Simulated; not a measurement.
InN:
```cif
data_In2N2
_chemical_formula_sum 'In2 N2'
_space_group_name_H-M_alt 'P 1'
_space_group_IT_number 1
_cell_length_a 3.50337
_cell_length_b 3.50337
_cell_length_c 5.66352
_cell_angle_alpha 90.000
_cell_angle_beta 90.000
_cell_angle_gamma 120.000
loop_
_space_group_symop_operation_xyz
  'x, y, z'
loop_
_atom_site_label
_atom_site_type_symbol
_atom_site_fract_x
_atom_site_fract_y
_atom_site_fract_z
_atom_site_occupancy
In1 In 0.66667 0.33333 0.00190 1
In2 In 0.33333 0.66667 0.50190 1
N1 N 0.66667 0.33333 0.62330 1
N2 N 0.33333 0.66667 0.12330 1
```

Relaxed with LDA.

Q: Decompose the optical modes at the zone centre into irreducible representations, and say which are infrared and Raman allowed.

A: Point group 6mm: Γ_opt = A1 + 2B1 + E1 + 2E2. Infrared: A1, E1. Raman: A1, E1, E2.

Q: Assign frequencies (DFPT, the unnamed program at the LDA level (PAW)).

A: E2 85, B1 225, A1 453, E1 478, E2 492, B1 579 cm⁻¹.

Subscripts of B labels follow the axes of the standard setting.

Space group P6_3mc (wurtzite). The LDA relaxation kept the symmetry of its start; of distortions, only those at the zone centre were tested. The measured gap is 0.77 eV (E0, Γ; static lattice; as given in arXiv:2302.06325), which this level misses. As this level gives no gap, phonon frequencies hold no LO–TO term and depend on the k-mesh and smearing (Fermi–Dirac, 0.1 eV here).

Potentials: the later of the program's two PAW sets.
